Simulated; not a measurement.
# H2O2 (triplet): PBE, r2SCAN, B97M-V, PBE0, B3LYP over vertical spin and charge gaps and displaced geometries, cc-pVDZ

How well do these functionals follow the top wave-function level for H2O2 (triplet) over vertical spin and charge gaps and displaced geometries?

Program: an electronic-structure code, Gaussian basis. Level of theory: cc-pVDZ, all electrons in the functionals. These are calculated values, not measurements.

The runs, in order: PBE, r2SCAN, B97M-V, PBE0, B3LYP, at charge 0, triplet; charge 0, singlet; charge 0, quintet; charge 1, doublet; charge 1, quartet; displaced geometry v1; displaced geometry v2 (not every functional at every point).

21 further runs of the same task are left out: 7 that didn't finish, 14 set aside as unsound or not needed.

## (1) The geometry

The geometry is a PBE0/def2-TZVP stationary point (not a proven minimum).

4 atoms, charge 0, spin multiplicity 3.

Atoms are counted from 1 here; the program's logs count them from 0.

Bond lengths: O1–H3 0.969 Å, O2–H4 0.969 Å.

No dispersion term is added; B97M-V holds VV10 nonlocal correlation. B3LYP takes the VWN-RPA correlation.

The geometry shown and the zero of energy belong to the point charge 0, triplet. The yardstick, UCCSD(T), and other wave-function levels (R restricted, U unrestricted, valence and pair active spaces) come from earlier runs.

## (2) PBE, charge 0, triplet

Input file in.yaml:

```yaml
crystal:
  periodic: [false, false, false]
  atoms:
    - {symbol: O, position_ang: [0.000000, -0.114833, 0.934723]}
    - {symbol: O, position_ang: [0.000000, 0.114833, -0.934723]}
    - {symbol: H, position_ang: [0.000000, 0.851694, 1.008223]}
    - {symbol: H, position_ang: [0.000000, -0.851694, -1.008223]}
basis:
  gaussian: {orbitals: cc-pVDZ}
magnetization: {spin_polarized: true, initial_magnetization: 2}
hamiltonian: {xc: {name: PBE}}
output: {orbitals: {seedname: orbitals}}
```

Run with:

```
$ dft run in.yaml --threads 1 --pin off --events-out ev --progress --plain --max-ram 2393MiB
```

What it wrote, shortened:

```text
Functional definition: PBE
  name "PBE"
  cite "Perdew, Burke & Ernzerhof, Phys. Rev. Lett. 77, 3865 (1996) doi:10.1103/PhysRevLett.77.3865"
  parent pbe
[...]
386 factors; their error is unknown
[...]
mean field -4118.02783310 eV, -151.3347315670 hartree, gradient 5.0e-5 eV, S^2 2.004288; 0 other end points of the search recorded, 0 dependent functions left out
reference -4118.02784961 eV, -151.3347321737 hartree; 10, 8 occupied and 28, 30 virtual orbitals, 386 factors
Total energy: -4118.02784961 eV, -151.3347321737 hartree
```

Run time: 0.51 s. Hardware: 1 thread of Arm Neoverse V2, shared host.

From the report: ⟨S²⟩ of the determinant 2.004 (pure triplet: 2.00).

## (3) PBE, charge 0, singlet

Edit in.yaml of step 2 so:

```diff
@@ -9,3 +9,3 @@
   gaussian: {orbitals: cc-pVDZ}
-magnetization: {spin_polarized: true, initial_magnetization: 2}
+magnetization: {spin_polarized: true, initial_magnetization: 0}
 hamiltonian: {xc: {name: PBE}}
```

The command is unchanged.

What it wrote, shortened:

```text
Functional definition: PBE
  name "PBE"
  cite "Perdew, Burke & Ernzerhof, Phys. Rev. Lett. 77, 3865 (1996) doi:10.1103/PhysRevLett.77.3865"
  parent pbe
[...]
386 factors; their error is unknown
[...]
mean field -4118.63927895 eV, -151.3572017875 hartree, gradient 1.6e-5 eV, S^2 0.181660; 9 other end points of the search recorded, 0 dependent functions left out
reference -4118.63929549 eV, -151.3572023954 hartree; 9, 9 occupied and 29, 29 virtual orbitals, 386 factors
Total energy: -4118.63929549 eV, -151.3572023954 hartree
```

Run time: 1.8 s. Hardware: 1 thread of Arm Neoverse V2, shared host.

From the report: ⟨S²⟩ of the determinant 0.182 (pure singlet: 0.00).

From charge 0, triplet: -0.611 eV.

## (4) PBE, charge 0, quintet

Edit in.yaml of step 3 so:

```diff
@@ -9,3 +9,3 @@
   gaussian: {orbitals: cc-pVDZ}
-magnetization: {spin_polarized: true, initial_magnetization: 0}
+magnetization: {spin_polarized: true, initial_magnetization: 4}
 hamiltonian: {xc: {name: PBE}}
```

Same command.

What it wrote, shortened:

```text
Functional definition: PBE
  name "PBE"
  cite "Perdew, Burke & Ernzerhof, Phys. Rev. Lett. 77, 3865 (1996) doi:10.1103/PhysRevLett.77.3865"
  parent pbe
[...]
386 factors; their error is unknown
[...]
mean field -4110.37731859 eV, -151.0535803445 hartree, gradient 1.6e-5 eV, S^2 6.003808; 1 other end points of the search recorded, 0 dependent functions left out
reference -4110.37734399 eV, -151.0535812778 hartree; 11, 7 occupied and 27, 31 virtual orbitals, 386 factors
Total energy: -4110.37734399 eV, -151.0535812778 hartree
```

Wall time 0.57 s (1 thread of Arm Neoverse V2, shared host).

From the report: ⟨S²⟩ of the determinant 6.004 (pure quintet: 6.00).

From charge 0, triplet: +7.651 eV.

## (5) PBE, charge 1, doublet

Edit in.yaml of step 4 so:

```diff
@@ -9,3 +9,4 @@
   gaussian: {orbitals: cc-pVDZ}
-magnetization: {spin_polarized: true, initial_magnetization: 4}
+total_charge: 1
+magnetization: {spin_polarized: true, initial_magnetization: 1}
 hamiltonian: {xc: {name: PBE}}
```

Same command.

What it wrote, shortened:

```text
Functional definition: PBE
  name "PBE"
  cite "Perdew, Burke & Ernzerhof, Phys. Rev. Lett. 77, 3865 (1996) doi:10.1103/PhysRevLett.77.3865"
  parent pbe
[...]
386 factors; their error is unknown
[...]
mean field -4107.46039832 eV, -150.9463855016 hartree, gradient 3.3e-5 eV, S^2 0.751390; 2 other end points of the search recorded, 0 dependent functions left out
reference -4107.46041339 eV, -150.9463860555 hartree; 9, 8 occupied and 29, 30 virtual orbitals, 386 factors
Total energy: -4107.46041339 eV, -150.9463860555 hartree
```

Run time: 0.87 s. Hardware: 1 thread of Arm Neoverse V2, shared host.

From the report: ⟨S²⟩ of the determinant 0.751 (pure doublet: 0.75).

From charge 0, triplet: +10.567 eV.

## (6) PBE, charge 1, quartet

Edit in.yaml of step 5 so:

```diff
@@ -10,3 +10,3 @@
 total_charge: 1
-magnetization: {spin_polarized: true, initial_magnetization: 1}
+magnetization: {spin_polarized: true, initial_magnetization: 3}
 hamiltonian: {xc: {name: PBE}}
```

The command is unchanged.

What it wrote, shortened:

```text
Functional definition: PBE
  name "PBE"
  cite "Perdew, Burke & Ernzerhof, Phys. Rev. Lett. 77, 3865 (1996) doi:10.1103/PhysRevLett.77.3865"
  parent pbe
[...]
386 factors; their error is unknown
[...]
mean field -4106.52551980 eV, -150.9120293499 hartree, gradient 1.6e-6 eV, S^2 3.755765; 1 other end points of the search recorded, 0 dependent functions left out
reference -4106.52553530 eV, -150.9120299193 hartree; 10, 7 occupied and 28, 31 virtual orbitals, 386 factors
Total energy: -4106.52553530 eV, -150.9120299193 hartree
```

It took 0.54 s on 1 thread of Arm Neoverse V2, shared host.

From the report: ⟨S²⟩ of the determinant 3.756 (pure quartet: 3.75).

From charge 0, triplet: +11.502 eV.

## (7) PBE, displaced geometry v1

Input file in.yaml:

```yaml
crystal:
  periodic: [false, false, false]
  atoms:
    - {symbol: O, position_ang: [0.000644, -0.107937, 0.942272]}
    - {symbol: O, position_ang: [-0.000189, 0.105586, -0.938327]}
    - {symbol: H, position_ang: [0.047775, 0.901757, 0.962006]}
    - {symbol: H, position_ang: [-0.055002, -0.864445, -1.024637]}
basis:
  gaussian: {orbitals: cc-pVDZ}
magnetization: {spin_polarized: true, initial_magnetization: 2}
hamiltonian: {xc: {name: PBE}}
output: {orbitals: {seedname: orbitals}}
```

The command is unchanged.

What it wrote, shortened:

```text
Functional definition: PBE
  name "PBE"
  cite "Perdew, Burke & Ernzerhof, Phys. Rev. Lett. 77, 3865 (1996) doi:10.1103/PhysRevLett.77.3865"
  parent pbe
[...]
386 factors; their error is unknown
[...]
mean field -4118.03136985 eV, -151.3348615401 hartree, gradient 5.1e-6 eV, S^2 2.004472; 0 other end points of the search recorded, 0 dependent functions left out
reference -4118.03138664 eV, -151.3348621573 hartree; 10, 8 occupied and 28, 30 virtual orbitals, 386 factors
Total energy: -4118.03138664 eV, -151.3348621573 hartree
```

It took 0.54 s on 1 thread of Arm Neoverse V2, shared host.

From the report: ⟨S²⟩ of the determinant 2.004 (pure triplet: 2.00).

From charge 0, triplet: -0.004 eV.

## (8) PBE, displaced geometry v2

Input file in.yaml:

```yaml
crystal:
  periodic: [false, false, false]
  atoms:
    - {symbol: O, position_ang: [0.080319, -0.115709, 0.928528]}
    - {symbol: O, position_ang: [-0.084555, 0.122331, -0.929325]}
    - {symbol: H, position_ang: [-0.007935, 0.826768, 1.005441]}
    - {symbol: H, position_ang: [0.075174, -0.931889, -0.992791]}
basis:
  gaussian: {orbitals: cc-pVDZ}
magnetization: {spin_polarized: true, initial_magnetization: 2}
hamiltonian: {xc: {name: PBE}}
output: {orbitals: {seedname: orbitals}}
```

Launched as before.

What it wrote, shortened:

```text
Functional definition: PBE
  name "PBE"
  cite "Perdew, Burke & Ernzerhof, Phys. Rev. Lett. 77, 3865 (1996) doi:10.1103/PhysRevLett.77.3865"
  parent pbe
[...]
386 factors; their error is unknown
[...]
mean field -4117.88118236 eV, -151.3293422514 hartree, gradient 2.2e-5 eV, S^2 2.004686; 0 other end points of the search recorded, 0 dependent functions left out
reference -4117.88119955 eV, -151.3293428835 hartree; 10, 8 occupied and 28, 30 virtual orbitals, 386 factors
Total energy: -4117.88119955 eV, -151.3293428835 hartree
```

Wall time 0.54 s (1 thread of Arm Neoverse V2, shared host).

From the report: ⟨S²⟩ of the determinant 2.005 (pure triplet: 2.00).

From charge 0, triplet: +0.147 eV.

## (9) r2SCAN, charge 0, triplet

Input file in.yaml:

```yaml
crystal:
  periodic: [false, false, false]
  atoms:
    - {symbol: O, position_ang: [0.000000, -0.114833, 0.934723]}
    - {symbol: O, position_ang: [0.000000, 0.114833, -0.934723]}
    - {symbol: H, position_ang: [0.000000, 0.851694, 1.008223]}
    - {symbol: H, position_ang: [0.000000, -0.851694, -1.008223]}
basis:
  gaussian: {orbitals: cc-pVDZ}
magnetization: {spin_polarized: true, initial_magnetization: 2}
hamiltonian: {xc: {name: r2SCAN}}
output: {forces: true}
```

The command is unchanged.

What it wrote:

```text
Functional definition: r2SCAN
  name "r2SCAN"
  cite "Furness, Kaplan, Ning, Perdew & Sun, J. Phys. Chem. Lett. 11, 8208 (2020) doi:10.1021/acs.jpclett.0c02405"
  cite "Furness, Kaplan, Ning, Perdew & Sun, J. Phys. Chem. Lett. 11, 9248 (2020) doi:10.1021/acs.jpclett.0c03077"
  parent r2scan
  parameter k0 = 0.174
  parameter k1 = 0.065
  parameter a1 = 4.9479
  exchange = r2scan_x(k0 = k0, k1 = k1, a1 = a1)
  correlation = r2scan_c
386 factors; their error is unknown
mean field evaluation 1: about -4118.3066 eV, gradient 2.3e1 eV
mean field evaluation 2: about -4117.6621 eV, gradient 2.7e1 eV
mean field evaluation 4: about -4120.2702 eV, gradient 2.3e-1 eV
mean field evaluation 8: about -4120.2479 eV, gradient 3.8e-3 eV
mean field evaluation 16: about -4118.6243 eV, gradient 2.0e0 eV
mean field -4120.24789784 eV, -151.4163174412 hartree, gradient 9.8e-6 eV, S^2 2.009602; 2 other end points of the search recorded, 0 dependent functions left out
the calculation of the forces begins
reference -4120.24790317 eV, -151.4163176373 hartree; 10, 8 occupied and 28, 30 virtual orbitals, 386 factors
Total energy: -4120.24790317 eV, -151.4163176373 hartree
Atom 0 at     0.000000    -0.114833     0.934723 Å, force     0.000000    -0.504877     0.355011 eV/Å
Atom 1 at     0.000000     0.114833    -0.934723 Å, force    -0.000000     0.504877    -0.355011 eV/Å
Atom 2 at     0.000000     0.851694     1.008223 Å, force     0.000000     0.444545     0.020016 eV/Å
Atom 3 at     0.000000    -0.851694    -1.008223 Å, force    -0.000000    -0.444545    -0.020016 eV/Å
Dipole moment:     0.000000     0.000000     0.000000 e Å
```

Wall time 1.7 s (1 thread of Arm Neoverse V2, shared host).

From the report: ⟨S²⟩ of the determinant 2.010 (pure triplet: 2.00).

## (10) r2SCAN, charge 0, singlet

Edit in.yaml of step 9 so:

```diff
@@ -9,4 +9,3 @@
   gaussian: {orbitals: cc-pVDZ}
-magnetization: {spin_polarized: true, initial_magnetization: 2}
+magnetization: {spin_polarized: true, initial_magnetization: 0}
 hamiltonian: {xc: {name: r2SCAN}}
-output: {forces: true}
```

Launched as before.

What it wrote, shortened:

```text
Functional definition: r2SCAN
  name "r2SCAN"
  cite "Furness, Kaplan, Ning, Perdew & Sun, J. Phys. Chem. Lett. 11, 8208 (2020) doi:10.1021/acs.jpclett.0c02405"
  cite "Furness, Kaplan, Ning, Perdew & Sun, J. Phys. Chem. Lett. 11, 9248 (2020) doi:10.1021/acs.jpclett.0c03077"
  parent r2scan
[...]
386 factors; their error is unknown
[...]
mean field -4120.76575028 eV, -151.4353481674 hartree, gradient 7.1e-6 eV, S^2 0.274021; 8 other end points of the search recorded, 0 dependent functions left out
reference -4120.76575545 eV, -151.4353483573 hartree; 9, 9 occupied and 29, 29 virtual orbitals, 386 factors
Total energy: -4120.76575545 eV, -151.4353483573 hartree
```

Run time: 7 s. Hardware: 1 thread of Arm Neoverse V2, shared host.

From the report: ⟨S²⟩ of the determinant 0.274 (pure singlet: 0.00).

From charge 0, triplet: -0.518 eV.

## (11) r2SCAN, charge 0, quintet

Edit in.yaml of step 10 so:

```diff
@@ -9,3 +9,3 @@
   gaussian: {orbitals: cc-pVDZ}
-magnetization: {spin_polarized: true, initial_magnetization: 0}
+magnetization: {spin_polarized: true, initial_magnetization: 4}
 hamiltonian: {xc: {name: r2SCAN}}
```

The command is unchanged.

What it wrote, shortened:

```text
Functional definition: r2SCAN
  name "r2SCAN"
  cite "Furness, Kaplan, Ning, Perdew & Sun, J. Phys. Chem. Lett. 11, 8208 (2020) doi:10.1021/acs.jpclett.0c02405"
  cite "Furness, Kaplan, Ning, Perdew & Sun, J. Phys. Chem. Lett. 11, 9248 (2020) doi:10.1021/acs.jpclett.0c03077"
  parent r2scan
[...]
386 factors; their error is unknown
[...]
mean field -4112.84156654 eV, -151.1441397863 hartree, gradient 3.9e-5 eV, S^2 6.008724; 1 other end points of the search recorded, 0 dependent functions left out
reference -4112.84157538 eV, -151.1441401110 hartree; 11, 7 occupied and 27, 31 virtual orbitals, 386 factors
Total energy: -4112.84157538 eV, -151.1441401110 hartree
```

Wall time 1.4 s (1 thread of Arm Neoverse V2, shared host).

From the report: ⟨S²⟩ of the determinant 6.009 (pure quintet: 6.00).

From charge 0, triplet: +7.406 eV.

## (12) r2SCAN, charge 1, doublet

Edit in.yaml of step 11 so:

```diff
@@ -9,3 +9,5 @@
   gaussian: {orbitals: cc-pVDZ}
-magnetization: {spin_polarized: true, initial_magnetization: 4}
+total_charge: 1
+magnetization: {spin_polarized: true, initial_magnetization: 1}
 hamiltonian: {xc: {name: r2SCAN}}
+output: {forces: true}
```

Launched as before.

What it wrote:

```text
Functional definition: r2SCAN
  name "r2SCAN"
  cite "Furness, Kaplan, Ning, Perdew & Sun, J. Phys. Chem. Lett. 11, 8208 (2020) doi:10.1021/acs.jpclett.0c02405"
  cite "Furness, Kaplan, Ning, Perdew & Sun, J. Phys. Chem. Lett. 11, 9248 (2020) doi:10.1021/acs.jpclett.0c03077"
  parent r2scan
  parameter k0 = 0.174
  parameter k1 = 0.065
  parameter a1 = 4.9479
  exchange = r2scan_x(k0 = k0, k1 = k1, a1 = a1)
  correlation = r2scan_c
386 factors; their error is unknown
mean field evaluation 1: about -4105.5884 eV, gradient 3.2e1 eV
mean field evaluation 2: about -4105.6298 eV, gradient 3.2e1 eV
mean field evaluation 4: about -4109.2461 eV, gradient 1.9e-1 eV
mean field evaluation 8: about -4109.2205 eV, gradient 4.1e-1 eV
mean field evaluation 16: about -4109.2212 eV, gradient 7.0e-5 eV
mean field evaluation 32: about -4109.3079 eV, gradient 1.2e0 eV
mean field evaluation 64: about -4108.3232 eV, gradient 9.6e0 eV
mean field -4109.32378956 eV, -151.0148638666 hartree, gradient 1.1e-5 eV, S^2 1.150046; 9 other end points of the search recorded, 0 dependent functions left out
the calculation of the forces begins
reference -4109.32379338 eV, -151.0148640070 hartree; 9, 8 occupied and 29, 30 virtual orbitals, 386 factors
WARN: the results are in doubt because the forces break the atoms' symmetry
Total energy: -4109.32379338 eV, -151.0148640070 hartree
Atom 0 at     0.000000    -0.114833     0.934723 Å, force    -0.049867    -0.788082    -3.404702 eV/Å
Atom 1 at     0.000000     0.114833    -0.934723 Å, force    -0.049866     1.072539     3.346401 eV/Å
Atom 2 at     0.000000     0.851694     1.008223 Å, force     0.049867     1.615652     0.633978 eV/Å
Atom 3 at     0.000000    -0.851694    -1.008223 Å, force     0.049867    -1.900109    -0.575677 eV/Å
Dipole moment:     0.008817    -0.001331    -0.081114 e Å
In doubt: the forces break the atoms' symmetry
```

It took 7.5 s on 1 thread of Arm Neoverse V2, shared host.

From the report: ⟨S²⟩ of the determinant 1.150 (pure doublet: 0.75). The program marks this result as in doubt; its last lines say why.

From charge 0, triplet: +10.924 eV.

[end of part 1 of 3]
